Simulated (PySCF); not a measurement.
# UPBE0/6-31G run of C2H5S2 (SMILES [CH2]SSC)

Aim: the vertical doublet–quartet gap of C2H5S2 at UPBE0/6-31G, from 2 runs. 

The calculation is run with PySCF 2.14.0.

## (1) The molecule

C2H5S2: 9 atoms, total charge 0, spin state doublet. As SMILES, `[CH2]SSC`. The coordinates come from a PBE0-D4/def2-TZVP relaxation. This is one conformer, not always the lowest.

Bond lengths: C1–S2 1.701 Å, S2–S3 2.040 Å, S3–C4 1.805 Å, C1–H5 1.082 Å, C1–H6 1.081 Å, C4–H7 1.089 Å, C4–H8 1.089 Å, C4–H9 1.092 Å. Some angles: C1–S2–S3 104.2°, S2–S3–C4 102.3°, S2–C1–H5 116.9°, S2–C1–H6 120.8°, S3–C4–H7 110.6°, S3–C4–H8 110.8°, S3–C4–H9 106.0°, H5–C1–H6 121.5°, H7–C4–H8 110.6°, H7–C4–H9 109.3°.

## (2) A single-point energy at UPBE0/6-31G

Contents of job.py:

```python
from pyscf import gto, dft

system = gto.M(
    atom='''
C     -0.502856     2.729331    -2.502942
S      2.311702     1.533513    -1.510080
S      1.686392     0.578067     2.172240
C      0.060093    -2.405243     1.883112
H     -0.773465     2.905265    -4.522115
H     -1.811114     3.563834    -1.174087
H     -1.704533    -2.170161     0.849432
H      1.256290    -3.804586     0.962060
H     -0.355269    -3.017704     3.810066
''',
    charge=0,
    unit='bohr',
    max_memory=1860,
    verbose=3,
    basis='6-31g',
    spin=1,
)

calc0 = dft.UKS(system, xc='pbe0')
calc0.grids.level = 4
calc0.conv_tol = 1e-10
calc0.kernel()
if not calc0.converged:
    calc0 = calc0.newton().run(calc0.mo_coeff, calc0.mo_occ)

e_tot = calc0.e_tot
print('E(%s) = %.9f' % ('PBE0', e_tot))
```

The run is started by

```console
$ OMP_NUM_THREADS=1 python job.py
```

The log of the run:

```text
converged SCF energy = -875.035215968108  <S^2> = 0.7549857  2S+1 = 2.0049795
E(PBE0) = -875.035215968
```

Wall time 14 s (1 thread of Arm Neoverse V2, shared host); peak memory 0.33 GiB.

## (3) The quartet at the same level

Contents of calc.py:

```python
from pyscf import gto, dft

mol = gto.M(
    atom='''
C     -0.502856     2.729331    -2.502942
S      2.311702     1.533513    -1.510080
S      1.686392     0.578067     2.172240
C      0.060093    -2.405243     1.883112
H     -0.773465     2.905265    -4.522115
H     -1.811114     3.563834    -1.174087
H     -1.704533    -2.170161     0.849432
H      1.256290    -3.804586     0.962060
H     -0.355269    -3.017704     3.810066
''',
    max_memory=1860,
    basis='6-31g',
    verbose=4,
    unit='bohr',
    spin=3,
)

mf = dft.UKS(mol, xc='pbe0')
mf.conv_tol = 1e-10
mf.grids.level = 4
mf.kernel()
if not mf.converged:
    mf = mf.newton().run(mf.mo_coeff, mf.mo_occ)

etot = mf.e_tot
print('E = %.10f Eh' % etot)
```

The run is started by

```console
$ OMP_NUM_THREADS=1 python calc.py
```

The log of the run:

```text
PySCF version 2.14.0

[INPUT] num. atoms = 9
[INPUT] num. electrons = 49
[INPUT] charge = 0
[INPUT] spin (= nelec alpha-beta = 2S) = 3
[INPUT] symmetry False subgroup None
[INPUT] Mole.unit = bohr
[INPUT] Symbol           X                Y                Z      unit          X                Y                Z       unit  Magmom
[INPUT]  1 C     -0.266099935574   1.444299766257  -1.324499866655 AA   -0.502856000000   2.729331000000  -2.502942000000 Bohr   0.0
[INPUT]  2 S      1.223300016838   0.811500132250  -0.799099922666 AA    2.311702000000   1.533513000000  -1.510080000000 Bohr   0.0
[INPUT]  3 S      0.892400215078   0.305899882785   1.149499904649 AA    1.686392000000   0.578067000000   2.172240000000 Bohr   0.0
[INPUT]  4 C      0.031799846136  -1.272799782325   0.996499956010 AA    0.060093000000  -2.405243000000   1.883112000000 Bohr   0.0
[INPUT]  5 H     -0.409300051444   1.537400029683  -2.393000203159 AA   -0.773465000000   2.905265000000  -4.522115000000 Bohr   0.0
[INPUT]  6 H     -0.958400255178   1.885899736302  -0.621300084037 AA   -1.811114000000   3.563834000000  -1.174087000000 Bohr   0.0
[INPUT]  7 H     -0.902000018861  -1.148399745227   0.449500056626 AA   -1.704533000000  -2.170161000000   0.849432000000 Bohr   0.0
[INPUT]  8 H      0.664800038307  -2.013300208185   0.509100227538 AA    1.256290000000  -3.804586000000   0.962060000000 Bohr   0.0
[INPUT]  9 H     -0.188000258546  -1.596900186102   2.016200099301 AA   -0.355269000000  -3.017704000000   3.810066000000 Bohr   0.0

nuclear repulsion = 214.488471306318
number of shells = 34
number of NR pGTOs = 156
number of NR cGTOs = 54
basis = 6-31g
ecp = {}

******** <class 'pyscf.dft.uks.UKS'> ********
method = UKS
initial guess = minao
damping factor = 0
level_shift factor = 0
DIIS = <class 'pyscf.scf.diis.CDIIS'>
diis_start_cycle = 1
diis_space = 8
diis_damp = 0
SCF conv_tol = 1e-10
SCF conv_tol_grad = None
SCF max_cycles = 50
direct_scf = True
direct_scf_tol = 1e-13
number electrons alpha = 26  beta = 23
XC library pyscf.dft.libxc version 7.0.0
    S. Lehtola, C. Steigemann, M. J.T. Oliveira, and M. A.L. Marques.,  SoftwareX 7, 1–5 (2018)
XC functionals = pbe0
radial grids:
    Treutler-Ahlrichs [JCP 102, 346 (1995); DOI:10.1063/1.469408] (M4) radial grids

becke partition: Becke, JCP 88, 2547 (1988); DOI:10.1063/1.454033
pruning grids: <function nwchem_prune>
grids dens level: 4
symmetrized grids: False
atomic radii adjust function: <function treutler_atomic_radii_adjust>
small_rho_cutoff = 0
Set gradient conv threshold to 1e-05
tot grids = 193136
init E= -875.441162935554
[... the frontier-level lines of each cycle are left out ...]


cycle= 1 E= -874.852884201271  delta_E= 0.588  |g|= 0.165  |ddm|= 4.06


cycle= 2 E= -874.848834727439  delta_E= 0.00405  |g|= 0.198  |ddm|= 0.879


cycle= 3 E= -874.877548424687  delta_E= -0.0287  |g|= 0.0296  |ddm|= 0.495


cycle= 4 E= -874.878414514765  delta_E= -0.000866  |g|= 0.0112  |ddm|= 0.0978


cycle= 5 E= -874.878545232308  delta_E= -0.000131  |g|= 0.00539  |ddm|= 0.0446


cycle= 6 E= -874.878582523107  delta_E= -3.73e-05  |g|= 0.00235  |ddm|= 0.0253


cycle= 7 E= -874.878592451991  delta_E= -9.93e-06  |g|= 0.00109  |ddm|= 0.012


cycle= 8 E= -874.878596644262  delta_E= -4.19e-06  |g|= 0.000567  |ddm|= 0.00916


cycle= 9 E= -874.878597904298  delta_E= -1.26e-06  |g|= 0.000342  |ddm|= 0.00443


cycle= 10 E= -874.878598402694  delta_E= -4.98e-07  |g|= 0.000179  |ddm|= 0.00303


cycle= 11 E= -874.878598576475  delta_E= -1.74e-07  |g|= 2.53e-05  |ddm|= 0.00267


cycle= 12 E= -874.878598579892  delta_E= -3.42e-09  |g|= 1.95e-05  |ddm|= 0.000248


cycle= 13 E= -874.878598581523  delta_E= -1.63e-09  |g|= 5.45e-06  |ddm|= 0.000326


cycle= 14 E= -874.878598581577  delta_E= -5.41e-11  |g|= 1.71e-06  |ddm|= 7.57e-05


Extra cycle  E= -874.878598581582  delta_E= -5.68e-12  |g|= 1.52e-06  |ddm|= 1.14e-05
converged SCF energy = -874.878598581582  <S^2> = 3.7566743  2S+1 = 4.0033358
E = -874.8785985816 Eh
```

Run time: 16 s. Hardware: 1 thread of Arm Neoverse V2, shared host; peak memory 0.33 GiB.

## (4) Summary of results

Level: UPBE0/6-31G.

| quantity | value |
| --- | --- |
| doublet: total energy | -875.03522 Eh |
| doublet: dipole moment | 2.19 D |
| doublet: HOMO energy (highest over α and β) | -5.43 eV |
| doublet: LUMO energy (lowest over α and β) | -1.40 eV |
| doublet: ⟨S²⟩ | 0.755 |
| quartet: total energy | -874.87860 Eh |
| quartet: dipole moment | 3.13 D |
| quartet: HOMO energy (highest over α and β) | -2.88 eV |
| quartet: ⟨S²⟩ | 3.757 |
| vertical energy of the quartet above the doublet | 4.262 eV |

**Reading.** At this shape the quartet lies 4.26 eV (411 kJ/mol) above the doublet. Mulliken charges (doublet) run from -0.75 on C4 to +0.22 on H9. Mulliken charges (quartet) run from -0.78 on C4 to +0.26 on S3; they depend strongly on the basis.
